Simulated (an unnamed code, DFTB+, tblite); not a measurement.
**2H MoS2, band gap**

Reference value: 1.23 eV (measured, room temperature, not corrected to a static lattice, bulk 2H, our sources range from 1.23 to 1.29; as tabulated in Bastos et al. (2019), arXiv:1903.08112).

```tsv
level (code)	value (eV)	cell (Å³/atom)
DFTB cp2k-nonscc (DFTB+)	1.94	17.72
IPEA1-xTB (tblite)	1.29	16.06
LDA (unnamed code)	___	16.99
BLYP (unnamed code)	___	17.72
PBE+SOC (unnamed code)	___	17.72
PBEsol (unnamed code)	0.97	17.92
RPBE (unnamed code)	___	17.72
PBE-D3(BJ) (unnamed code)	0.78	17.31
PBE-D4 (unnamed code)	0.82	17.46
r²SCAN (unnamed code)	1.16	19.01
HSE06 (unnamed code)	1.99	20.54
PBE0 (unnamed code)	2.22	19.01
```

Question: Fill in the missing entries.

Answer: 
- LDA (unnamed code), value (eV): 0.71
- BLYP (unnamed code), value (eV): 0.86
- PBE+SOC (unnamed code), value (eV): 0.84 (indirect)
- RPBE (unnamed code), value (eV): 0.89

Differences against the reference: DFTB cp2k-nonscc +0.71 eV, IPEA1-xTB +0.06 eV, LDA -0.52 eV, BLYP -0.37 eV, PBE+SOC -0.39 eV, PBEsol -0.26 eV, RPBE -0.34 eV, PBE-D3(BJ) -0.45 eV, PBE-D4 -0.41 eV, r²SCAN -0.07 eV, HSE06 +0.76 eV, PBE0 +0.99 eV.

Leaving aside DFTB cp2k-nonscc (doubt noted below), IPEA1-xTB (doubt noted below): Once the reference is moved by up to 0.15 eV (a margin picked here for doubts on the reference and the settings, and for temperature and zero-point motion) and values within 0.03 eV count as equal, the nearest can be r²SCAN (-0.07 eV) or PBEsol (-0.26 eV). Among them PBE0 (+0.99 eV) misses by most.

Density-functional gaps are differences of (generalised) Kohn–Sham levels of a static lattice; semilocal ones lie below quasiparticle gaps as a rule. Measured gaps hold zero-point and thermal shifts unless a correction is named. Spin–orbit coupling is included only where a level's name says +SOC; with heavier elements it mostly lowers gaps and can invert bands. The crystal itself was run without spin with LDA, BLYP, PBEsol, RPBE, PBE-D3(BJ), PBE-D4, r²SCAN, HSE06, PBE0; a magnetic state was not tried in these runs. DFTB cp2k-nonscc, IPEA1-xTB, PBE-D3(BJ), PBE-D4, HSE06, PBE0: the gap is read on the k mesh or supercell of the run alone and can be too large. DFTB cp2k-nonscc: this tight-binding set is not self-consistent in the charges. IPEA1-xTB: the cell has another shape than the first-principles one, perhaps another minimum in the same group. IPEA1-xTB: this parameter set was refitted to ionisation energies, not structures. LDA: LDA has no dispersion term either, though it tends to give short spacings of layers, chains or molecules. PBEsol, r²SCAN, HSE06, PBE0: the cell comes from a level without a dispersion term, which matters for the spacing of layers, chains or molecules. r²SCAN, HSE06: the relaxed cell lies over 5 % above the published volume, where the minimum can be shallow. HSE06's is the widest (c = 14.34 Å against 12.29 Å measured); layers too far apart widen the gap of 2H MoS2, so part of the HSE06 and PBE0 differences comes from the cell and not from the functional's gap at the measured structure. The layers are also too far apart with r²SCAN (c = 12.99 Å) and PBEsol (12.58 Å), so their closeness to the reference may owe as much to the cell as to the functional. Values are at the level's own relaxed cell; DFTB cp2k-nonscc at the measured cell; BLYP at the measured cell; PBE+SOC at the measured cell; RPBE at the measured cell; PBE0 at the r²SCAN cell. Cutoffs and k meshes differ between the levels. The unnamed code's density-functional and Hartree–Fock values are scalar-relativistic unless marked +SOC, with PAW data made under PBE.

Differences are worked out from the printed values.
